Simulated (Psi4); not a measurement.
**C3H6S (propylene sulfide): BHLYP/6-31G(d) (spherical functions)**

Aim: the vertical ionisation energy of C3H6S (propylene sulfide) at BHLYP/6-31G* (spherical functions), from 2 runs. 

The calculation is run with Psi4 1.11.

**Experimental background.**

NIST CCCBDB quotes, for the gas: dipole moment 1.95 D.

How close the calculation comes is told below.

## (1) Starting point

C3H6S: 10 atoms, total charge 0, spin state singlet. SMILES: `CC1CS1`. Geometry: relaxed at PBE0-D4/def2-TZVP.

Bond lengths: C1–C2 1.500 Å, C2–C3 1.478 Å, C2–S4 1.812 Å, C3–S4 1.804 Å, C1–H5 1.092 Å, C1–H6 1.092 Å, C1–H7 1.095 Å, C2–H8 1.087 Å, C3–H9 1.085 Å, C3–H10 1.084 Å. Some angles: C1–C2–C3 120.3°, C1–C2–S4 118.6°, C3–C2–S4 65.6°, C2–C3–S4 66.2°, C2–S4–C3 48.2°, C1–C2–H8 115.2°, C3–C2–H8 115.5°, S4–C2–H8 112.5°, C2–C1–H5 111.2°, C2–C1–H6 110.6°.

## (2) Energy and gradient at BHLYP/6-31G(d) (spherical functions)

The input, run.py:

```python
import psi4

psi4.set_memory(2200000000)
psi4.set_num_threads(1)
psi4.set_output_file('c3h6s.out', False)

mol = psi4.geometry("""
0 1
C
C 1 1.499546
C 2 1.47785 1 120.31696
S 3 1.804201 2 66.15199 1 110.0621
H 1 1.091535 2 111.18224 3 -155.52241
H 1 1.091598 5 108.14644 2 -121.58094
H 1 1.094948 5 108.00361 6 -117.39216
H 2 1.086585 3 115.47438 4 -104.44193
H 3 1.085265 2 117.39978 8 148.38839
H 3 1.084353 9 114.94147 2 146.99818
symmetry c1
no_reorient
no_com
""")

psi4.set_options({
    'basis': '6-31G*',
    'reference': 'rks',
    'puream': True,
    'e_convergence': 1e-09,
    'd_convergence': 1e-08,
    'scf_type': 'pk',
    'dft_radial_points': 99,
    'dft_spherical_points': 590,
})

e, wfn = psi4.gradient('BHHLYP', molecule=mol, return_wfn=True)
psi4.oeprop(wfn, 'MAYER_INDICES', 'QUADRUPOLE', 'LOWDIN_CHARGES')
print('gradient / Eh bohr^-1')
print(e.np.round(6))
print(f'energy = {wfn.energy():.10f} Eh')
```

Started as:

```bash
$ python run.py
```

c3h6s.out, shortened:

```text
[...]
  Running in c1 symmetry.
[...]
  Nuclear repulsion =  161.000944724794380
[...]
  Multiplicity = 1
[...]
  Nalpha       = 20
  Nbeta        = 20
[...]
    Number of basis functions: 72
[...]
   @RKS iter   1:  -515.86602683998751   -2.12888e-01   6.71366e-03 ADIIS/DIIS
[...]
   @RKS iter  12:  -515.99851577106574   -9.09495e-13   3.24977e-09 DIIS
[...]
    Orbital Energies [Eh]
    ---------------------
    Doubly Occupied:
       1A    -90.027058     2A    -10.633590     3A    -10.624027
       4A    -10.587052     5A     -8.313355     6A     -6.170949
       7A     -6.168220     8A     -6.162564     9A     -0.988742
      10A     -0.830223    11A     -0.706891    12A     -0.668565
      13A     -0.564350    14A     -0.513861    15A     -0.488833
      16A     -0.460369    17A     -0.436092    18A     -0.364829
      19A     -0.350283    20A     -0.273732
[...]
  @RKS Final Energy:  -515.99851577106574
   => Energetics <=
    Nuclear Repulsion Energy =            161.0009447247943797
    One-Electron Energy =               -1026.9923845411467482
    Two-Electron Energy =                 372.7980316996458896
    DFT Exchange-Correlation Energy =     -22.8051076543592934
    Empirical Dispersion Energy =           0.0000000000000000
    VV10 Nonlocal Energy =                  0.0000000000000000
    Total Energy =                       -515.9985157710657404
[...]
  -Total Gradient:
     Atom            X                  Y                   Z
    ------   -----------------  -----------------  -----------------
       1        0.000556121801    -0.000027256589     0.005885149406
       2        0.004896131474    -0.002111208542    -0.004180519467
       3        0.004741072200     0.003027827787     0.000586042982
       4       -0.007301843152    -0.001248490641    -0.002483071378
       5        0.001288337123     0.003068417514    -0.001222094498
       6        0.002155664796    -0.002973789230    -0.000849875720
       7       -0.003440286664    -0.000236800245    -0.001164966929
       8       -0.001809443777     0.003288118006     0.002472628524
       9        0.000712623254    -0.003099432463    -0.002844234865
      10       -0.001797182164     0.000309553616     0.003800144909
[...]
 Multipole Moments:
 ------------------------------------------------------------------------------------
     Multipole            Electronic (a.u.)      Nuclear  (a.u.)        Total (a.u.)
 ------------------------------------------------------------------------------------
 L = 1.  Multiply by 2.5417464519 to convert [e a0] to [Debye]
 Dipole X            :          3.8671842           -4.6819861           -0.8148019
 Dipole Y            :          0.2028282           -0.3068471           -0.1040189
 Dipole Z            :          3.9573438           -4.2951871           -0.3378433
 Magnitude           :                                                    0.8881780
 L = 2.  Multiply by 1.3450342976 to convert [e a0^2] to [Debye ang]
 Quadrupole XX       :       -120.0909512           95.5548901          -24.5360611
 Quadrupole XY       :         -2.9091645            3.0434731            0.1343086
[...]
```

The script printed:

```text
gradient / Eh bohr^-1
[[ 5.560e-04 -2.700e-05  5.885e-03]
 [ 4.896e-03 -2.111e-03 -4.181e-03]
 [ 4.741e-03  3.028e-03  5.860e-04]
 [-7.302e-03 -1.248e-03 -2.483e-03]
 [ 1.288e-03  3.068e-03 -1.222e-03]
 [ 2.156e-03 -2.974e-03 -8.500e-04]
 [-3.440e-03 -2.370e-04 -1.165e-03]
 [-1.809e-03  3.288e-03  2.473e-03]
 [ 7.130e-04 -3.099e-03 -2.844e-03]
 [-1.797e-03  3.100e-04  3.800e-03]]
energy = -515.9985157711 Eh
```

It took 25 s on 1 thread of Intel Xeon Platinum 8259CL at 2.50GHz (Skylake/Cascade Lake), shared host; peak memory 1.3 GiB.

## (3) The doublet cation, same level

The input, input.json:

```json
{
  "schema_name": "qcschema_input",
  "schema_version": 1,
  "molecule": {
    "schema_name": "qcschema_molecule",
    "schema_version": 2,
    "symbols": ["C", "C", "C", "S", "H", "H", "H", "H", "H", "H"],
    "geometry": [-1.45860401, 1.84337114, 0.29704605, 0.1600787, -0.07636383, -1.01616243, 1.71556896, -1.85998184, 0.46657338, -0.91749983, -3.32448179, -1.12920585, -3.03435214, 2.43168068, -0.89695851, -2.23182324, 1.06633466, 2.04449469, -0.3429286, 3.52401797, 0.75757231, 0.97902931, 0.54221912, -2.79462148, 1.56042245, -1.77452842, 2.50976416, 3.57010839, -2.37228659, -0.23852123],
    "molecular_charge": 1,
    "molecular_multiplicity": 2,
    "fix_symmetry": "c1",
    "fix_com": true,
    "fix_orientation": true
  },
  "driver": "gradient",
  "model": {
    "method": "bhhlyp",
    "basis": "6-31G*"
  },
  "keywords": {
    "reference": "uks",
    "puream": true,
    "e_convergence": 1e-09,
    "d_convergence": 1e-08,
    "scf_type": "pk",
    "dft_radial_points": 99,
    "dft_spherical_points": 590,
    "maxiter": 100
  }
}
```

Started as:

```bash
$ psi4 --qcschema input.json -n 1 --memory 2200MB
```

stdout, shortened:

```text
[...]
  Running in c1 symmetry.
[...]
  Nuclear repulsion =  161.000948948537257
[...]
  Multiplicity = 2
[...]
  Nalpha       = 20
  Nbeta        = 19
[...]
    Number of basis functions: 72
[...]
   @UKS iter   1:  -515.54865032382804    1.04489e-01   6.71106e-03 DIIS/ADIIS
[...]
   @UKS iter  16:  -515.68200647531376   -1.81899e-12   5.11624e-09 DIIS
[...]
   @S^2 Observed:                7.557307484E-01
[...]
  @UKS Final Energy:  -515.68200647531376
   => Energetics <=
    Nuclear Repulsion Energy =            161.0009489485372569
    One-Electron Energy =               -1016.5920509132479310
    Two-Electron Energy =                 362.5469975695512517
    DFT Exchange-Correlation Energy =     -22.6379020801542978
    Empirical Dispersion Energy =           0.0000000000000000
    VV10 Nonlocal Energy =                  0.0000000000000000
    Total Energy =                       -515.6820064753137558
[...]
 Multipole Moments:
 ------------------------------------------------------------------------------------
     Multipole            Electronic (a.u.)      Nuclear  (a.u.)        Total (a.u.)
 ------------------------------------------------------------------------------------
 L = 1.  Multiply by 2.5417464519 to convert [e a0] to [Debye]
 Dipole X            :         11.8010727          -11.6772792            0.1237935
 Dipole Y            :         48.9447490          -50.3321184           -1.3873694
 Dipole Z            :         17.7230283          -18.2008217           -0.4777934
 Magnitude           :                                                    1.4725506
[...]
  -Total Gradient:
     Atom            X                  Y                   Z
    ------   -----------------  -----------------  -----------------
       1        0.015532989787    -0.001572476826    -0.003287830873
       2       -0.020666450242    -0.013903125505    -0.004435868907
       3       -0.004932745030    -0.015834543225     0.000101166026
       4        0.005863083414     0.012161391538     0.002370458586
       5       -0.003847915596     0.000624454460    -0.002232422146
       6       -0.001204677211    -0.004026050933     0.001746470637
       7       -0.000481713371     0.006663501752     0.002388749820
       8        0.004330936032     0.005172626319     0.001179119751
       9        0.001934359789     0.005785291800     0.001896918219
      10        0.003471990472     0.004927404890     0.000276041201
[...]
```

Wall time 44 s (1 thread of Intel Xeon Platinum 8259CL at 2.50GHz (Skylake/Cascade Lake), shared host); peak memory 1.3 GiB.

## (4) What came out

At BHLYP/6-31G* (spherical functions):

```
                                          quantity          value
                       singlet C3H6S: total energy  -515.99852 Eh
                      singlet C3H6S: dipole moment         2.26 D
                        singlet C3H6S: HOMO energy       -7.45 eV
                        singlet C3H6S: LUMO energy        1.78 eV
                      singlet C3H6S: HOMO–LUMO gap        9.23 eV
           singlet C3H6S: largest force on an atom     0.402 eV/Å
                      doublet cation: total energy  -515.68201 Eh
doublet cation: HOMO energy (highest over α and β)      -16.15 eV
 doublet cation: LUMO energy (lowest over α and β)       -9.79 eV
                              doublet cation: ⟨S²⟩          0.756
          doublet cation: largest force on an atom     1.301 eV/Å
vertical ionisation energy (to the doublet cation)       8.613 eV
```

**Reading.** Removing an electron at fixed nuclei costs 8.61 eV (199 kcal/mol). The largest force (singlet C3H6S) is 0.40 eV/Å: the shape isn't a stationary point for this species at this level. The negative HOMO energy of the first species, 7.45 eV, lies 1.16 eV below that difference. At BHLYP/6-31G*: Experiment gives 1.95 D for the dipole moment (NIST CCCBDB), so the computed value is 0.31 D (16 %) too high.
